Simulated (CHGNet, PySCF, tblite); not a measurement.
## Ladder of methods for the cohesive energy of rock-salt LiH

Reference value: 2.49 eV/atom (measured, static lattice: zero-point vibration energy added; as tabulated in Mejia-Rodriguez and Trickey (2018), arXiv:1807.09216).

```json
[
 {"level (code)": "GFN2-xTB (tblite)", "value (eV/atom)": "2.88", "cell (Å³/atom)": "9.70", "error (eV/atom)": "+0.39"},
 {"level (code)": "CHGNet-r²SCAN", "value (eV/atom)": "2.43", "cell (Å³/atom)": "7.96", "error (eV/atom)": "-0.06"},
 {"level (code)": "PBE (PySCF)", "value (eV/atom)": "2.36 ± 0.04", "cell (Å³/atom)": "8.04", "error (eV/atom)": "-0.13"},
 {"level (code)": "PBE0 (PySCF)", "value (eV/atom)": "2.37 ± 0.04", "cell (Å³/atom)": "8.00", "error (eV/atom)": "-0.12"},
 {"level (code)": "Hartree–Fock (PySCF)", "value (eV/atom)": "1.83 ± 0.04", "cell (Å³/atom)": "8.60", "error (eV/atom)": "-0.66"},
 {"level (code)": "MP2 (PySCF)", "value (eV/atom)": "2.39 ± 0.1", "cell (Å³/atom)": "8.06", "error (eV/atom)": "-0.10"},
 {"level (code)": "CCSD(T) (PySCF)", "value (eV/atom)": "2.51 ± 0.1", "cell (Å³/atom)": "8.15", "error (eV/atom)": "+0.02"}
]
```

Leaving aside GFN2-xTB (doubt noted below), CHGNet-r²SCAN (doubt noted below): CCSD(T) has the smallest printed error (+0.02 eV/atom), but with bars of ± 0.1 eV/atom on CCSD(T) and MP2, the rows can't tell which of CCSD(T), MP2, PBE0 and PBE is nearest. Farthest off among them: Hartree–Fock (-0.66 eV/atom). Within 0.3 eV/atom: PBE, PBE0, MP2, CCSD(T).

A ± on a computed value is a rough bar: the spread of its extrapolation, a floor set from checks against published values, or a statistical error. GFN2-xTB: the free atoms are run in the same model without spin. GFN2-xTB: the method was fitted mainly to molecules. GFN2-xTB: the run uses a supercell at the zone centre in place of a k mesh. CHGNet-r²SCAN: free atoms can lie outside what these potentials were trained on. Each level is taken at its own relaxed cell.

Machine-learned potentials (CHGNet-r²SCAN) are trained on DFT data: a solid inside that data is no test of them.

Differences are worked out from the printed values.
